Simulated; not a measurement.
# Corundum Cr2O3

Method: PBE-D4 (PAW).

Settings: plane-wave cutoff 520 eV, 8×8×8 k mesh, Fermi–Dirac smearing 0.01 eV, spin-polarised with opposed moments, scalar-relativistic PAW data made under PBE.

Cell (relaxed at this level):

```yaml
crystal:
  lattice:
    - [4.78552, -2.44441, 0.03249]
    - [4.78552, 2.44441, 0.03249]
    - [3.50952, 0.00000, 4.06948]
  atoms:
    - { symbol: Cr, position: [0.84498, 0.84498, 0.84498], spin: -3.0 }
    - { symbol: Cr, position: [0.34498, 0.34498, 0.34498], spin: -3.0 }
    - { symbol: Cr, position: [0.15502, 0.15502, 0.15502], spin: 3.0 }
    - { symbol: Cr, position: [0.65502, 0.65502, 0.65502], spin: 3.0 }
    - { symbol: O, position: [0.43661, 0.06339, 0.75000] }
    - { symbol: O, position: [0.06339, 0.75000, 0.43661] }
    - { symbol: O, position: [0.56339, 0.93661, 0.25000] }
    - { symbol: O, position: [0.25000, 0.56339, 0.93661] }
    - { symbol: O, position: [0.93661, 0.25000, 0.56339] }
    - { symbol: O, position: [0.75000, 0.43661, 0.06339] }
```

```
Quantity                                                      Value
-----------------------------------------------  ------------------
band gap                                         1.58 eV (indirect)
smallest direct gap on the k points sampled                 1.64 eV
Γ–Γ gap                                                     1.82 eV
magnetic moment (largest site, within a sphere)             2.18 μB
```

Measured, for comparison: band gap 3.3 ± 0.1 eV (temperature not stated, no zero-point or thermal correction, middle of the range; as tabulated in Medasani et al. (2019), arXiv:1904.04625). Computed (rounded) less measured: band gap -1.72 eV.

Note: without U or exact exchange, gaps and moments of open d shells tend to come out too small.

Spins in the cell block are starting values.

Moments are spin moments.

Computed values are for the static lattice.
